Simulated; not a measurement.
**CH₂OSi (SMILES O=C=[SiH2]): one structure at several levels**

The atoms stand at a structure displaced at random from a GFN2-xTB minimum. How far do the functionals agree with CCSD(T) there?

Computed with an electronic-structure code, Gaussian basis. Level: single points in def2-TZVPP.

Cores are frozen in the correlated methods.

**1. Where the work starts**

SMILES `O=C=[SiH2]`, 5 atoms, charge 0, spin multiplicity 1.

Atoms are counted from 1 here; the program's logs count them from 0.

Bond lengths: O1–C2 1.172 Å, C2–Si3 1.803 Å, Si3–H4 1.462 Å, Si3–H5 1.413 Å. Angles: O1–C2–Si3 151.9°, C2–Si3–H4 109.5°, C2–Si3–H5 110.2°, H4–Si3–H5 112.7°.

Coordinates:

```xyz
5
charge 0, multiplicity 1
O     0.15810   -1.09100    1.92990
C     0.23860   -0.62270    0.85820
Si   -0.35410    0.47010   -0.44820
H    -0.65030   -0.31510   -1.64590
H     0.58480    1.49870   -0.68790
```

**2. CCSD(T)/def2-TZVPP**

Contents of run/in.yaml:

```yaml
crystal:
  periodic: [false, false, false]
  atoms:
    - {symbol: O, position_ang: [0.158100, -1.091000, 1.929900]}
    - {symbol: C, position_ang: [0.238600, -0.622700, 0.858200]}
    - {symbol: Si, position_ang: [-0.354100, 0.470100, -0.448200]}
    - {symbol: H, position_ang: [-0.650300, -0.315100, -1.645900]}
    - {symbol: H, position_ang: [0.584800, 1.498700, -0.687900]}
basis:
  gaussian: {orbitals: def2-TZVPP}
correlation: {method: ccsd_t}
output: {forces: true}
```

No record of the launch command was kept for these runs.

The log of the run, shortened:

```text
Functional definition: HF
  name "HF"
  cite "Fock, Z. Phys. 61, 126 (1930) doi:10.1007/BF01340294"
  parent pbe
[...]
800 factors; integrals over basis functions are off by at most 8.8e-4 eV
[...]
mean field -10960.75231703 eV, -402.8002181859 hartree, gradient 1.1e-6 eV, S^2 0.000000; 0 other end points of the search recorded, 0 dependent functions left out; unrestricted orbitals would lower it
7 core orbitals not correlated: weight in the atoms' cores, before any rotation towards them, 1.000 or more for the frozen orbitals, at most 0.000 for the correlated occupied ones
reference -10960.75231703 eV, -402.8002181859 hartree; 8, 8 occupied and 117, 117 virtual orbitals, 800 factors
second order -13.67591067 eV of doubles, -0.00000000 eV of singles
cycle   1  -13.47000770 eV  change    2.1e-1 eV  update   1.3e-1
[...]
cycle  14  -14.11617659 eV  change   -1.4e-6 eV  update   1.6e-6
perturbative correction -0.76077642 eV, -0.0279580178 hartree
[...]
Total energy: -10975.62927004 eV, -403.3469361252 hartree
Atom 0 at     0.158100    -1.091000     1.929900 Å, force     0.526354     0.105104    -1.081909 eV/Å
Atom 1 at     0.238600    -0.622700     0.858200 Å, force    -0.328106    -0.425252     1.560912 eV/Å
Atom 2 at    -0.354100     0.470100    -0.448200 Å, force    -1.678735    -0.078921    -0.028312 eV/Å
Atom 3 at    -0.650300    -0.315100    -1.645900 Å, force     0.233982    -0.371490    -0.239830 eV/Å
Atom 4 at     0.584800     1.498700    -0.687900 Å, force     1.246505     0.770559    -0.210860 eV/Å
Dipole moment:     0.037666     0.057850    -0.140431 e Å
```

Run time: 22 s. Hardware: 4 threads, shared host; peak memory 1.2 GiB.

**3. PBE0-D4/def2-TZVPP**

run/in.yaml: that of step 2 with these lines changed.

```diff
@@ -10,3 +10,3 @@
   gaussian: {orbitals: def2-TZVPP}
-correlation: {method: ccsd_t}
-output: {forces: true}
+hamiltonian: {xc: pbe0, dispersion: d4}
+output: {forces: true, orbitals: {seedname: orbitals}}
```

The log in run was not kept; the run's report gives a total energy of -10986.756871 eV.

It took 0.8 s on 4 threads, shared host; peak memory 0.19 GiB.

**4. wB97M-V/def2-TZVPP**

run/in.yaml: that of step 3 with these lines changed.

```diff
@@ -10,3 +10,3 @@
   gaussian: {orbitals: def2-TZVPP}
-hamiltonian: {xc: pbe0, dispersion: d4}
-output: {forces: true, orbitals: {seedname: orbitals}}
+hamiltonian: {xc: {name: wB97M-V}}
+output: {forces: true}
```

The log of the run, shortened:

```text
Functional definition: wB97M-V
  name "wB97M-V"
  cite "Mardirossian & Head-Gordon, J. Chem. Phys. 144, 214110 (2016) doi:10.1063/1.4952647"
  cite "Becke, J. Chem. Phys. 107, 8554 (1997) doi:10.1063/1.475007"
  cite "Vydrov & Van Voorhis, J. Chem. Phys. 133, 244103 (2010) doi:10.1063/1.3521275"
  # Of w^i u^j: cxij and so on, Table III.
[...]
  gx(w, u) = 1 - cx + cx01*u + cx10*w
  gss(w, u) = css00 + css04*u^4 + css10*w + css20*w^2 + css43*w^4*u^3
  gos(w, u) = cos00 + cos10*w + (cos20 + cos21*u)*w^2 + (cos60 + cos61*u)*w^6
[...]
      + integral(e_c_pw_mod_opposite_spin*gos(b97_w_opposite, b97_u_opposite)) + vv10(b, c)
740 factors; their error is unknown
160 factors; integrals over basis functions are off by at most 1.0e-5 eV
[...]
mean field -10991.98038152 eV, -403.9478283889 hartree, gradient 8.9e-5 eV, S^2 0.000000; 0 other end points of the search recorded, 0 dependent functions left out
[...]
reference -10991.98042072 eV, -403.9478298297 hartree; 15, 15 occupied and 117, 117 virtual orbitals, 740 factors
Total energy: -10991.98042072 eV, -403.9478298297 hartree
Atom 0 at     0.158100    -1.091000     1.929900 Å, force     0.666694     0.667214    -2.431838 eV/Å
Atom 1 at     0.238600    -0.622700     0.858200 Å, force    -0.544057    -0.857208     2.762968 eV/Å
Atom 2 at    -0.354100     0.470100    -0.448200 Å, force    -1.589873    -0.152430     0.010253 eV/Å
Atom 3 at    -0.650300    -0.315100    -1.645900 Å, force     0.264094    -0.347136    -0.160709 eV/Å
Atom 4 at     0.584800     1.498700    -0.687900 Å, force     1.203143     0.689560    -0.180674 eV/Å
Dipole moment:     0.035875     0.064470    -0.149645 e Å
```

It took 2.6 s on 4 threads, shared host; peak memory 0.25 GiB.

**5. r2SCAN-D4/def2-TZVPP**

run/in.yaml: that of step 4 with these lines changed.

```diff
@@ -10,3 +10,3 @@
   gaussian: {orbitals: def2-TZVPP}
-hamiltonian: {xc: {name: wB97M-V}}
+hamiltonian: {xc: r2scan, dispersion: d4}
 output: {forces: true}
```

The log of the run, shortened:

```text
Functional definition: r2SCAN
  name "r2SCAN"
  cite "Furness, Kaplan, Ning, Perdew & Sun, J. Phys. Chem. Lett. 11, 8208 (2020) doi:10.1021/acs.jpclett.0c02405"
  cite "Furness, Kaplan, Ning, Perdew & Sun, J. Phys. Chem. Lett. 11, 9248 (2020) doi:10.1021/acs.jpclett.0c03077"
  parent r2scan
[...]
737 factors; their error is unknown
[...]
mean field -10991.28579785 eV, -403.9223029100 hartree, gradient 2.0e-5 eV, S^2 0.000000; 0 other end points of the search recorded, 0 dependent functions left out
[...]
reference -10991.28580753 eV, -403.9223032655 hartree; 15, 15 occupied and 117, 117 virtual orbitals, 737 factors
Total energy: -10991.30344038 eV, -403.9229512610 hartree
Atom 0 at     0.158100    -1.091000     1.929900 Å, force     0.606390     0.312467    -1.626756 eV/Å
Atom 1 at     0.238600    -0.622700     0.858200 Å, force    -0.537489    -0.407706     1.853974 eV/Å
Atom 2 at    -0.354100     0.470100    -0.448200 Å, force    -1.613680    -0.292325     0.304489 eV/Å
Atom 3 at    -0.650300    -0.315100    -1.645900 Å, force     0.236672    -0.419507    -0.304801 eV/Å
Atom 4 at     0.584800     1.498700    -0.687900 Å, force     1.308106     0.807071    -0.226906 eV/Å
Dipole moment:     0.045961     0.061638    -0.160000 e Å
```

It took 1.4 s on 4 threads, shared host; peak memory 0.15 GiB.

**6. PBE-D4/def2-TZVPP**

run/in.yaml: that of step 5 with these lines changed.

```diff
@@ -10,3 +10,3 @@
   gaussian: {orbitals: def2-TZVPP}
-hamiltonian: {xc: r2scan, dispersion: d4}
+hamiltonian: {xc: pbe, dispersion: d4}
 output: {forces: true}
```

The log in run was not kept; the run's report gives a total energy of -10986.334167 eV.

Wall time 0.65 s (4 threads, shared host); peak memory 0.13 GiB.

**7. LC-wPBE/def2-TZVPP**

run/in.yaml: that of step 6 with these lines changed.

```diff
@@ -10,3 +10,3 @@
   gaussian: {orbitals: def2-TZVPP}
-hamiltonian: {xc: pbe, dispersion: d4}
+hamiltonian: {xc: {name: LC-wPBE}}
 output: {forces: true}
```

The log in run was not kept; the run's report gives a total energy of -10988.577431 eV.

It took 0.9 s on 4 threads, shared host; peak memory 0.15 GiB.

**8. CAM-B3LYP-D4/def2-TZVPP**

run/in.yaml: that of step 7 with these lines changed.

```diff
@@ -10,3 +10,3 @@
   gaussian: {orbitals: def2-TZVPP}
-hamiltonian: {xc: {name: LC-wPBE}}
+hamiltonian: {xc: {name: CAM-B3LYP}, dispersion: d4}
 output: {forces: true}
```

The log in run was not kept; the run's report gives a total energy of -10992.457911 eV.

It took 0.95 s on 4 threads, shared host; peak memory 0.2 GiB.

**9. The levels compared**

| method | RMS force component (eV/Å) | RMS error against CCSD(T) (eV/Å) | angle to CCSD(T) forces (°) | dipole (D) |
| --- | --- | --- | --- | --- |
| CCSD(T) | 0.794 | reference | reference | 0.75 |
| PBE0-D4 | 1.118 | 0.442 | 18.4 | 0.90 |
| wB97M-V | 1.160 | 0.508 | 21.1 | 0.80 |
| r2SCAN-D4 | 0.914 | 0.208 | 11.4 | 0.85 |
| PBE-D4 | 0.766 | 0.239 | 17.5 | 0.78 |
| LC-wPBE | 1.259 | 0.632 | 24.7 | 0.88 |
| CAM-B3LYP-D4 | 1.201 | 0.566 | 23.2 | 0.94 |

Energy less the free neutral atoms in their ground states at the same level (atoms from separate runs):

Differences are taken before rounding.

```csv
method,rung,energy less atoms (eV),from CCSD(T) (eV)
PBE-D4,GGA,-19.390,-1.380
r2SCAN-D4,meta-GGA,-18.784,-0.774
PBE0-D4,hybrid,-18.513,-0.503
CAM-B3LYP-D4,range-separated hybrid,-18.520,-0.510
LC-wPBE,range-separated hybrid,-18.215,-0.205
wB97M-V,range-separated hybrid,-18.600,-0.591
Hartree-Fock,wavefunction,-12.018,+5.992
MP2,wavefunction,-18.515,-0.506
CCSD,wavefunction,-17.449,+0.560
CCSD(T),wavefunction,-18.010,0
```

What each level took, beside its miss in the forces (shared host):

```csv
method,time,RMS force error (eV/Å)
CCSD(T),22 s,0
PBE0-D4,0.8 s,0.442
wB97M-V,2.6 s,0.508
r2SCAN-D4,1.4 s,0.208
PBE-D4,0.65 s,0.239
LC-wPBE,0.9 s,0.632
CAM-B3LYP-D4,0.95 s,0.566
```

**10. Results**

| quantity | value |
| --- | --- |
| energy less free atoms, CCSD(T)/def2-TZVPP | -18.010 eV |
| RMS force component | 0.766 to 1.259 eV/Å over the methods |
| RMS force error | PBE0-D4 0.442, wB97M-V 0.508, r2SCAN-D4 0.208, PBE-D4 0.239, LC-wPBE 0.632, CAM-B3LYP-D4 0.566 eV/Å |
| HOMO and LUMO, PBE0-D4 | -6.20 and -2.31 eV |
| T1 diagnostic | 0.021 |

**Reading.** Against CCSD(T) the functionals' energies less atoms differ by -1.380 to -0.205 eV, PBE-D4 by -1.380 eV. CCSD(T) in triple zeta still lacks some correlation energy of the bonds, so part of these gaps is its own basis error and they don't rank the functionals. On forces the order runs from r2SCAN-D4 to LC-wPBE. Frozen-core CCSD(T) forces in triple zeta carry basis errors of their own, and this is one geometry, so small gaps rank nothing. The restricted Hartree–Fock reference is unstable towards an unrestricted one at one or more of these structures.
